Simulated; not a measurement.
**AlSiH (singlet): one geometry, many settings at angle Al2–Si1–H3 = 108.5°**

What do other methods and options give for AlSiH (singlet) at this geometry, and how long do they take?

The runs use an electronic-structure code, Gaussian basis; the settings change from run to run.

17 further runs of the same task are left out: 2 for a known fault of the program, 9 that didn't finish, 6 set aside as unsound or not needed.

### Step 1. The geometry

The geometry derives from a PBE0/def2-TZVP stationary point (not a proven minimum). One angle is set to the value named; bond lengths are kept.

3 atoms, charge 0, spin multiplicity 1.

Atoms are counted from 1 here; the program's logs count them from 0.

Bond lengths: Si1–Al2 2.647 Å, Si1–H3 1.545 Å. Angles: Al2–Si1–H3 108.5°.

### Step 2. HF/6-31++G**

File in.yaml:

```yaml
crystal:
  periodic: [false, false, false]
  atoms:
    - {symbol: Si, position_ang: [0.000000, 0.268167, 1.236133]}
    - {symbol: Al, position_ang: [0.000000, -0.346647, -1.337985]}
    - {symbol: H, position_ang: [0.000000, 1.807125, 1.372584]}
basis:
  gaussian: {orbitals: "6-31++G**"}
magnetization: {spin_polarized: true, initial_magnetization: 0}
hamiltonian: {xc: hf}
output: {forces: true, orbitals: {seedname: orbitals}}
```

On the command line:

```console
$ dft run in.yaml --threads 1 --pin off --events-out ev --progress --plain --max-ram 2393MiB
```

What it wrote:

```text
Functional definition: HF
  name "HF"
  cite "Fock, Z. Phys. 61, 126 (1930) doi:10.1007/BF01340294"
  parent pbe
  exchange = exact_x
  correlation = 0
429 factors; integrals over basis functions are off by at most 6.7e-4 eV
mean field evaluation 1: about -14454.7908 eV, gradient 8.8e0 eV
mean field evaluation 2: about -14454.8043 eV, gradient 8.8e0 eV
mean field evaluation 4: about -14456.1823 eV, gradient 1.1e0 eV
mean field evaluation 8: about -14456.2145 eV, gradient 1.3e-2 eV
mean field evaluation 16: about -14456.2697 eV, gradient 4.5e-1 eV
mean field evaluation 32: about -14456.9244 eV, gradient 1.3e0 eV
mean field evaluation 64: about -14456.9817 eV, gradient 4.4e-2 eV
mean field evaluation 96: about -14457.8219 eV, gradient 1.1e0 eV
mean field evaluation 128: about -14457.9078 eV, gradient 4.0e-1 eV
mean field evaluation 160: about -14457.9242 eV, gradient 3.5e-1 eV
mean field evaluation 192: about -14457.5633 eV, gradient 3.2e0 eV
mean field evaluation 224: about -14455.1507 eV, gradient 3.5e0 eV
mean field evaluation 256: about -14457.8444 eV, gradient 3.8e-1 eV
mean field -14457.95055137 eV, -531.3198828120 hartree, gradient 8.3e-6 eV, S^2 1.160919; 10 other end points of the search recorded, 0 dependent functions left out
the calculation of the forces begins
reference -14457.95055137 eV, -531.3198828120 hartree; 14, 14 occupied and 38, 38 virtual orbitals, 429 factors
Total energy: -14457.95055137 eV, -531.3198828120 hartree
Atom 0 at     0.000000     0.268167     1.236133 Å, force    -0.000001     0.364273    -0.520307 eV/Å
Atom 1 at     0.000000    -0.346647    -1.337985 Å, force     0.000000     0.227434     0.681089 eV/Å
Atom 2 at     0.000000     1.807125     1.372584 Å, force     0.000001    -0.591707    -0.160782 eV/Å
Dipole moment:     0.000001    -0.066445    -0.350048 e Å
```

Wall time 3.2 s (1 thread of Intel Xeon Platinum 8375C at 2.90GHz, shared host).

From the report: ⟨S²⟩ of the determinant 1.161 (pure singlet: 0.00). The determinant is far from a pure spin state, so its energy mixes those of several spin states (harmless only where they are near-degenerate, as at dissociation).

### Step 3. MRCISD+Q(relaxed)(4,3)/def2-SVP

File in.yaml:

```yaml
crystal:
  periodic: [false, false, false]
  atoms:
    - {symbol: Si, position_ang: [0.000000, 0.268167, 1.236133]}
    - {symbol: Al, position_ang: [0.000000, -0.346647, -1.337985]}
    - {symbol: H, position_ang: [0.000000, 1.807125, 1.372584]}
basis:
  gaussian: {orbitals: def2-SVP}
correlation: {method: fic_mrcisd_q_relaxed, electrons: valence, active_space: {window: {electrons: 4, orbitals: 3}}}
accuracy: high
scf: {lower_state_search: off}
```

Launched as before.

What it wrote, shortened:

```text
Functional definition: HF
  name "HF"
  cite "Fock, Z. Phys. 61, 126 (1930) doi:10.1007/BF01340294"
  parent pbe
[...]
707 factors; integrals over basis functions are off by at most 3.6e-9 eV
[...]
mean field -14452.21119938 eV, -531.1089655166 hartree, gradient 1.5e-8 eV, S^2 0.000000; 0 other end points of the search recorded, 0 dependent functions left out
reference -14452.21119938 eV, -531.1089655166 hartree; 14, 14 occupied and 27, 27 virtual orbitals, 707 factors
state -14453.75734346 eV, -531.1657852634 hartree
contracted CI cycle   1: correlation 0.00000000 eV, 0.0000000000 hartree, residual 1.19e1 eV
contracted CI cycle   2: correlation -3.30416652 eV, -0.1214258800 hartree, residual 2.43e0 eV
contracted CI cycle   3: correlation -3.47558439 eV, -0.1277253704 hartree, residual 9.52e-1 eV
[...]
contracted CI cycle  16: correlation -3.51064013 eV, -0.1290136452 hartree, residual 2.97e-4 eV
contracted CI cycle  17: correlation -3.51064013 eV, -0.1290136453 hartree, residual 1.58e-4 eV
contracted CI cycle  18: correlation -3.51064013 eV, -0.1290136453 hartree, residual 8.37e-5 eV
contracted CI cycle  19: correlation -3.51064013 eV, -0.1290136453 hartree, residual 4.32e-5 eV
contracted CI cycle  20: correlation -3.51064013 eV, -0.1290136453 hartree, residual 1.95e-5 eV
contracted CI cycle  21: correlation -3.51064013 eV, -0.1290136453 hartree, residual 8.50e-6 eV
contracted CI cycle  22: correlation -3.51064013 eV, -0.1290136453 hartree, residual 4.00e-6 eV
contracted CI cycle  23: correlation -3.51064013 eV, -0.1290136453 hartree, residual 1.76e-6 eV
state -14453.75734346 eV, -531.1657852634 hartree; corrected -14457.69251375 eV, -531.3104001042 hartree
Total energy: -14457.69251375 eV, -531.3104001042 hartree
Checks for a lower state left out: stability, starts, cluster_reference, orbital_swaps, neighbouring_geometries, increment
```

Run time: 1.8 s. Hardware: 1 thread of Intel Xeon Platinum 8375C at 2.90GHz, shared host.

From the report: 5 determinants; active occupations 2.00, 1.92, 0.08.

### Step 4. BCCD on RHF/cc-pVDZ

File in.yaml:

```yaml
crystal:
  periodic: [false, false, false]
  atoms:
    - {symbol: Si, position_ang: [0.000000, 0.268167, 1.236133]}
    - {symbol: Al, position_ang: [0.000000, -0.346647, -1.337985]}
    - {symbol: H, position_ang: [0.000000, 1.807125, 1.372584]}
basis:
  gaussian: {orbitals: cc-pVDZ}
magnetization: {spin_polarized: false}
correlation: {method: bccd, electrons: outside_noble_gas}
```

The command is unchanged.

What it wrote, shortened:

```text
Functional definition: HF
  name "HF"
  cite "Fock, Z. Phys. 61, 126 (1930) doi:10.1007/BF01340294"
  parent pbe
[...]
411 factors; integrals over basis functions are off by at most 1.3e-3 eV
[...]
mean field -14458.09573621 eV, -531.3252182566 hartree, gradient 1.4e-6 eV, S^2 0.000000; 9 other end points of the search recorded, 0 dependent functions left out; unrestricted orbitals would lower it
determinant -14458.09573621 eV, -531.3252182566 hartree, with singles and doubles -14462.48924705 eV, -531.4866768018 hartree
determinant -14457.09468127 eV, -531.2884301658 hartree, with singles and doubles -14461.98884253 eV, -531.4682872748 hartree
determinant -14458.09573621 eV, -531.3252182566 hartree, with singles and doubles -14462.49099910 eV, -531.4867411885 hartree
determinant -14457.09468127 eV, -531.2884301658 hartree, with singles and doubles -14462.00199903 eV, -531.4687707672 hartree
10 core orbitals not correlated: weight in the atoms' cores, before any rotation towards them, 1.000 or more for the frozen orbitals, at most 0.000 for the correlated occupied ones
reference -14458.09573621 eV, -531.3252182566 hartree; 4, 4 occupied and 27, 27 virtual orbitals, 411 factors
second order -3.29662476 eV of doubles, -0.00000000 eV of singles
cycle   1  -4.39163455 eV  change    3.6e-3 eV  update   4.1e-3
[...]
cycle   9  -4.38929512 eV  change    1.1e-6 eV  update   4.9e-6
Total energy: -14462.48503134 eV, -531.4865218772 hartree
```

Wall time 1.9 s (1 thread of Intel Xeon Platinum 8375C at 2.90GHz, shared host).

From the report: correlation -4.3893 eV; largest double amplitude 0.11.

### Step 5. BCCD on UHF/def2-SVPD

in.yaml: that of step 4 with these lines changed.

```diff
@@ -7,4 +7,4 @@
 basis:
-  gaussian: {orbitals: cc-pVDZ}
-magnetization: {spin_polarized: false}
+  gaussian: {orbitals: def2-SVPD}
+magnetization: {spin_polarized: true, initial_magnetization: 0}
 correlation: {method: bccd, electrons: outside_noble_gas}
```

Launched as before.

What it wrote, shortened:

```text
Functional definition: HF
  name "HF"
  cite "Fock, Z. Phys. 61, 126 (1930) doi:10.1007/BF01340294"
  parent pbe
[...]
523 factors; integrals over basis functions are off by at most 9.5e-4 eV
[...]
mean field -14454.14631361 eV, -531.1800796529 hartree, gradient 1.3e-6 eV, S^2 1.189908; 33 other end points of the search recorded, 0 dependent functions left out
determinant -14454.14631361 eV, -531.1800796529 hartree, with singles and doubles -14458.13315550 eV, -531.3265933901 hartree
determinant -14454.01890911 eV, -531.1753976237 hartree, with singles and doubles -14458.10883829 eV, -531.3256997491 hartree
determinant -14453.10599844 eV, -531.1418487756 hartree, with singles and doubles -14457.09725838 eV, -531.2885248731 hartree
determinant -14452.85612524 eV, -531.1326661049 hartree, with singles and doubles -14457.35355865 eV, -531.2979437341 hartree
[...]
determinant -14450.76708226 eV, -531.0558951913 hartree, with singles and doubles -14455.13182909 eV, -531.2162966789 hartree
determinant -14454.14631361 eV, -531.1800796529 hartree, with singles and doubles -14458.12759747 eV, -531.3263891361 hartree
determinant -14454.01890911 eV, -531.1753976237 hartree, with singles and doubles -14458.10072051 eV, -531.3254014260 hartree
10 core orbitals not correlated: weight in the atoms' cores, before any rotation towards them, 1.000 or more for the frozen orbitals, at most 0.000 for the correlated occupied ones
reference -14454.14631361 eV, -531.1800796529 hartree; 4, 4 occupied and 42, 42 virtual orbitals, 523 factors
second order -2.87723956 eV of doubles, -0.00000000 eV of singles
cycle   1  -3.98792062 eV  change   -6.6e-3 eV  update   1.7e-2
[...]
cycle  17  -3.97535680 eV  change    2.0e-6 eV  update   5.3e-6
WARN: the results are in doubt because among natural orbitals full CI differs from the method by +0.271 eV
Total energy: -14458.12167041 eV, -531.3261713206 hartree
In doubt: among natural orbitals full CI differs from the method by +0.271 eV
```

It took 31 s on 1 thread of Intel Xeon Platinum 8375C at 2.90GHz, shared host.

From the report: ⟨S²⟩ of the determinant 1.190 (pure singlet: 0.00); correlation -3.9754 eV; largest double amplitude 0.09. The determinant is far from a pure spin state, so its energy mixes those of several spin states (harmless only where they are near-degenerate, as at dissociation). Mind the lines of doubt at the end of the log.

### Step 6. CCSDT(Q)/B on UHF/def2-mTZVP

in.yaml: that of step 5 with these lines changed.

```diff
@@ -7,4 +7,4 @@
 basis:
-  gaussian: {orbitals: def2-SVPD}
+  gaussian: {orbitals: def2-mTZVP}
 magnetization: {spin_polarized: true, initial_magnetization: 0}
-correlation: {method: bccd, electrons: outside_noble_gas}
+correlation: {method: ccsdt_q_b, electrons: outside_noble_gas}
```

The command is unchanged.

What it wrote, shortened:

```text
Functional definition: HF
  name "HF"
  cite "Fock, Z. Phys. 61, 126 (1930) doi:10.1007/BF01340294"
  parent pbe
[...]
715 factors; integrals over basis functions are off by at most 2.6e-7 eV
[...]
mean field -14458.67005670 eV, -531.3463241451 hartree, gradient 2.2e-6 eV, S^2 1.147432; 32 other end points of the search recorded, 0 dependent functions left out
determinant -14458.67005670 eV, -531.3463241451 hartree, with singles and doubles -14461.97598618 eV, -531.4678148126 hartree
determinant -14458.56268887 eV, -531.3423784502 hartree, with singles and doubles -14461.96599962 eV, -531.4674478134 hartree
determinant -14457.73646732 eV, -531.3120153683 hartree, with singles and doubles -14461.03671328 eV, -531.4332971703 hartree
determinant -14457.03547358 eV, -531.2862543233 hartree, with singles and doubles -14460.20297899 eV, -531.4026580003 hartree
[...]
determinant -14458.67005670 eV, -531.3463241451 hartree, with singles and doubles -14461.98457573 eV, -531.4681304728 hartree
determinant -14458.56268887 eV, -531.3423784502 hartree, with singles and doubles -14461.97653760 eV, -531.4678350770 hartree
10 core orbitals not correlated: weight in the atoms' cores, before any rotation towards them, 1.000 or more for the frozen orbitals, at most 0.000 for the correlated occupied ones
reference -14458.56268887 eV, -531.3423784502 hartree; 4, 4 occupied and 33, 33 virtual orbitals, 715 factors
second order -2.46049540 eV of doubles, -0.00000000 eV of singles
cycle   1  -3.00058464 eV  change   -5.4e-1 eV  update   9.4e-2
[...]
cycle  33  -3.77176187 eV  change    2.8e-8 eV  update   4.7e-7
perturbative correction -0.06415819 eV, -0.0023577701 hartree
WARN: the results are in doubt because among natural orbitals full CI differs from the method by +0.706 eV
Total energy: -14462.39860893 eV, -531.4833459124 hartree
In doubt: among natural orbitals full CI differs from the method by +0.706 eV
```

Wall time 42 s (1 thread of Intel Xeon Platinum 8375C at 2.90GHz, shared host); peak memory 0.27 GiB.

From the report: ⟨S²⟩ of the determinant 1.112 (pure singlet: 0.00); correlation -3.8359 eV; T1 0.042; largest double amplitude 0.54. The determinant is far from a pure spin state, so its energy mixes those of several spin states (harmless only where they are near-degenerate, as at dissociation). Mind the lines of doubt at the end of the log.

### Step 7. CCSDT on UHF/6-31++G**

in.yaml: that of step 6 with these lines changed.

```diff
@@ -7,4 +7,4 @@
 basis:
-  gaussian: {orbitals: def2-mTZVP}
+  gaussian: {orbitals: "6-31++G**"}
 magnetization: {spin_polarized: true, initial_magnetization: 0}
-correlation: {method: ccsdt_q_b, electrons: outside_noble_gas}
+correlation: {method: ccsdt, electrons: outside_noble_gas, diis_vectors: 2}
```

Same command.

What it wrote, shortened:

```text
Functional definition: HF
  name "HF"
  cite "Fock, Z. Phys. 61, 126 (1930) doi:10.1007/BF01340294"
  parent pbe
[...]
796 factors; integrals over basis functions are off by at most 2.1e-7 eV
[...]
mean field -14457.95056888 eV, -531.3198834555 hartree, gradient 3.0e-6 eV, S^2 1.160923; 32 other end points of the search recorded, 0 dependent functions left out
determinant -14457.95056888 eV, -531.3198834555 hartree, with singles and doubles -14461.60194144 eV, -531.4540689219 hartree
determinant -14457.83065544 eV, -531.3154767179 hartree, with singles and doubles -14461.57951765 eV, -531.4532448630 hartree
determinant -14456.98182195 eV, -531.2842826624 hartree, with singles and doubles -14460.62397013 eV, -531.4181291392 hartree
determinant -14456.31745743 eV, -531.2598677168 hartree, with singles and doubles -14459.84356333 eV, -531.3894497184 hartree
[...]
determinant -14454.57617785 eV, -531.1958768725 hartree, with singles and doubles -14458.61258912 eV, -531.3442122504 hartree
determinant -14457.95056888 eV, -531.3198834555 hartree, with singles and doubles -14461.60653184 eV, -531.4542376161 hartree
determinant -14457.83065544 eV, -531.3154767179 hartree, with singles and doubles -14461.58394385 eV, -531.4534075227 hartree
10 core orbitals not correlated: weight in the atoms' cores, before any rotation towards them, 1.000 or more for the frozen orbitals, at most 0.000 for the correlated occupied ones
reference -14457.83065544 eV, -531.3154767179 hartree; 4, 4 occupied and 38, 38 virtual orbitals, 796 factors
second order -2.75574539 eV of doubles, -0.00000000 eV of singles
cycle   1  -3.33981809 eV  change   -5.8e-1 eV  update   9.6e-2
[...]
cycle   7  -4.11757993 eV  change   -4.1e-7 eV  update   2.3e-7
WARN: the results are in doubt because among natural orbitals full CI differs from the method by +0.667 eV
Total energy: -14461.94823537 eV, -531.4667949894 hartree
In doubt: among natural orbitals full CI differs from the method by +0.667 eV
```

Run time: 70 s. Hardware: 1 thread of Intel Xeon Platinum 8375C at 2.90GHz, shared host.

From the report: ⟨S²⟩ of the determinant 1.123 (pure singlet: 0.00); correlation -4.1176 eV; T1 0.044; largest double amplitude 0.47. The determinant is far from a pure spin state, so its energy mixes those of several spin states (harmless only where they are near-degenerate, as at dissociation). The program marks this result as in doubt; its last lines say why.

### Step 8. All runs side by side

 † marks a result that the program doubts.

```
                          level         correlated  functions  energy (eV)   time
                   HF/6-31++G**                            52  -14457.9506  3.2 s
MRCISD+Q(relaxed)(4,3)/def2-SVP            valence         41  -14457.6925  1.8 s
            BCCD on RHF/cc-pVDZ  outside noble gas         41  -14462.4850  1.9 s
        BCCD on UHF/def2-SVPD †  outside noble gas         56  -14458.1217   31 s
 CCSDT(Q)/B on UHF/def2-mTZVP †  outside noble gas         47  -14462.3986   42 s
       CCSDT on UHF/6-31++G** †  outside noble gas         52  -14461.9482   70 s
```

### Step 9. What came out

| quantity | value |
| --- | --- |
| runs | 6 |
| quickest | MRCISD+Q(relaxed)(4,3)/def2-SVP, 1.8 s |
| slowest | CCSDT on UHF/6-31++G** †, 70 s |

In words: Total energies in different bases, with other cores or another treatment of relativity can't be set against each other. CCSDT on UHF/6-31++G** † took 39 times as long as MRCISD+Q(relaxed)(4,3)/def2-SVP; the jobs differ in more than the method.
